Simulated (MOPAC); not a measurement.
A run for MOPAC: PM7 on CH6Si (SMILES C[SiH3]).

```
PM7 1SCF PRECISE CHARGE=0 THREADS=1
CH6Si

C     -0.66586273 1    -0.13482019 1     6.05282813 1
Si    -0.00554629 1    -0.01327079 1     4.29858448 1
H     -0.58055308 1     0.82348244 1     6.56882269 1
H     -0.10908769 1    -0.87692630 1     6.62828529 1
H     -1.71791467 1    -0.42642576 1     6.05614844 1
H     -0.78215185 1     0.99344035 1     3.53498064 1
H     -0.14023301 1    -1.32313966 1     3.61620415 1
H      1.42077031 1     0.38242522 1     4.31051250 1
```

Output:

```
*******************************************************************************
 **                                                                           **
 **                              MOPAC v23.2.5                                **
 **                                                                           **
 *******************************************************************************
 ** MOPAC's Digital Object Identifier: https://doi.org/10.5281/zenodo.6511958 **
 **                                                                           **
 ** Please cite the open-source release paper for use of this MOPAC version:  **
 ** J. E. Moussa and J. J. P. Stewart (2026)                                  **
 ** MOPAC: An open-source semiempirical molecular orbital program             **
 ** J. Open Source Softw., 11(119), 8025, https://doi.org/10.21105/joss.08025 **
 *******************************************************************************

                              PM7 CALCULATION RESULTS

 *******************************************************************************
 *  PM7        - The PM7 Hamiltonian to be used
 *
 *
 *
 *                 CHARGE ON SYSTEM = 0
 *
 *
 *
 *  PRECISE    - TIGHTER CRITERIA TO BE USED
 *  1SCF       - DO 1 SCF AND THEN STOP
 *  THREADS=1  - MULTI-THREADING NOT USED
 *  T=         - A TIME OF 172800.0 SECONDS REQUESTED
 *  DUMP=N     - RESTART FILE WRITTEN EVERY 7200.0 SECONDS REQUESTED
 *******************************************************************************
PM7 1SCF PRECISE CHARGE=0 THREADS=1
 CH6Si

   ATOM   CHEMICAL          X               Y               Z
  NUMBER   SYMBOL      (ANGSTROMS)     (ANGSTROMS)     (ANGSTROMS)

     1       C         -0.66586273  *  -0.13482019  *   6.05282813  *
     2      Si         -0.00554629  *  -0.01327079  *   4.29858448  *
     3       H         -0.58055308  *   0.82348244  *   6.56882269  *
     4       H         -0.10908769  *  -0.87692630  *   6.62828529  *
     5       H         -1.71791467  *  -0.42642576  *   6.05614844  *
     6       H         -0.78215185  *   0.99344035  *   3.53498064  *
     7       H         -0.14023301  *  -1.32313966  *   3.61620415  *
     8       H          1.42077031  *   0.38242522  *   4.31051250  *



          CARTESIAN COORDINATES

    NO.       ATOM           X           Y           Z

     1         C         -0.6659     -0.1348      6.0528
     2        Si         -0.0055     -0.0133      4.2986
     3         H         -0.5806      0.8235      6.5688
     4         H         -0.1091     -0.8769      6.6283
     5         H         -1.7179     -0.4264      6.0561
     6         H         -0.7822      0.9934      3.5350
     7         H         -0.1402     -1.3231      3.6162
     8         H          1.4208      0.3824      4.3105

 General Reference for PM7:
 "Optimization of Parameters for Semiempirical Methods VI: More Modifications to the
 NDDO Approximations and Re-optimization of Parameters", J. J. P. Stewart, J. Mol. Mod., 1:32, 19 (2013)
 https://link.springer.com/article/10.1007/s00894-012-1667-x

           Empirical Formula: C H6 Si  =     8 atoms



      MOLECULAR POINT GROUP   :   C3v


      RHF CALCULATION, NO. OF DOUBLY OCCUPIED LEVELS = 7


 -------------------------------------------------------------------------------
 PM7 1SCF PRECISE CHARGE=0 THREADS=1
 CH6Si



     1SCF WAS SPECIFIED, SO BFGS WAS NOT USED
     SCF FIELD WAS ACHIEVED


                              PM7 CALCULATION
                                                       MOPAC v23.2.5 Linux




          FINAL HEAT OF FORMATION =         -5.00571 KCAL/MOL =     -20.94391 KJ/MOL


          COSMO AREA              =         96.36 SQUARE ANGSTROMS
          COSMO VOLUME            =         81.98 CUBIC ANGSTROMS

          IONIZATION POTENTIAL    =         11.740235 EV
          HOMO LUMO ENERGIES (EV) =        -11.740  1.808
          NO. OF FILLED LEVELS    =          7
          MOLECULAR WEIGHT        =         46.1439         POINT GROUP:  C3v

          MOLECULAR DIMENSIONS (Angstroms)

            Atom       Atom       Distance
            H     8    H     5     3.68142
            H     3    H     7     3.43800
            H     6    H     4     3.31589


          SCF CALCULATIONS        =          1





   ATOM   CHEMICAL          X               Y               Z
  NUMBER   SYMBOL      (ANGSTROMS)     (ANGSTROMS)     (ANGSTROMS)

     1       C         -0.66586273  *  -0.13482019  *   6.05282813  *
     2      Si         -0.00554629  *  -0.01327079  *   4.29858448  *
     3       H         -0.58055308  *   0.82348244  *   6.56882269  *
     4       H         -0.10908769  *  -0.87692630  *   6.62828529  *
     5       H         -1.71791467  *  -0.42642576  *   6.05614844  *
     6       H         -0.78215185  *   0.99344035  *   3.53498064  *
     7       H         -0.14023301  *  -1.32313966  *   3.61620415  *
     8       H          1.42077031  *   0.38242522  *   4.31051250  *

                             CARTESIAN COORDINATES

   1    C       -0.665862730    -0.134820190     6.052828130
   2   Si       -0.005546290    -0.013270790     4.298584480
   3    H       -0.580553080     0.823482440     6.568822690
   4    H       -0.109087690    -0.876926300     6.628285290
   5    H       -1.717914670    -0.426425760     6.056148440
   6    H       -0.782151850     0.993440350     3.534980640
   7    H       -0.140233010    -1.323139660     3.616204150
   8    H        1.420770310     0.382425220     4.310512500


           Empirical Formula: C H6 Si  =     8 atoms



      MOLECULAR POINT GROUP   :   C3v


                  EIGENVALUES
 -25.41463 -17.05151 -14.23665 -14.23337 -12.12470 -12.09087 -11.74023   1.80821
   2.61641   2.65132   5.76615   5.76918   7.01843   8.11787  21.27734  21.28949
  22.08614  22.09189  22.54077


              NET ATOMIC CHARGES AND DIPOLE CONTRIBUTIONS

  ATOM NO.   TYPE          CHARGE      No. of ELECS.   s-Pop       p-Pop       d-Pop
    1          C          -0.637757        4.6378     1.04923     3.58853
    2         Si           0.051628        3.9484     0.90452     2.90525     0.13859
    3          H           0.169432        0.8306     0.83057
    4          H           0.169429        0.8306     0.83057
    5          H           0.169757        0.8302     0.83024
    6          H           0.026024        0.9740     0.97398
    7          H           0.026017        0.9740     0.97398
    8          H           0.025471        0.9745     0.97453
 DIPOLE           X         Y         Z       TOTAL
 POINT-CHG.     0.135     0.024    -0.376     0.401
 HYBRID        -0.289    -0.051     0.823     0.874
 SUM           -0.154    -0.027     0.447     0.473


          ATOMIC ORBITAL ELECTRON POPULATIONS

     Atom    s        px        py        pz      x^2-y^2     xz        z^2       yz        xy
    1  C   1.04923   1.18807   1.18357   1.21688
    2 Si   0.90452   1.00859   1.03127   0.86540   0.02695   0.02491   0.03348   0.03856   0.01470
    3  H   0.83057
    4  H   0.83057
    5  H   0.83024
    6  H   0.97398
    7  H   0.97398
    8  H   0.97453

 **********************
 *                    *
 * JOB ENDED NORMALLY *
 *                    *
 **********************




 == MOPAC DONE ==
```

The run finished.

Cost: about 0.020 core-seconds (a rough figure).
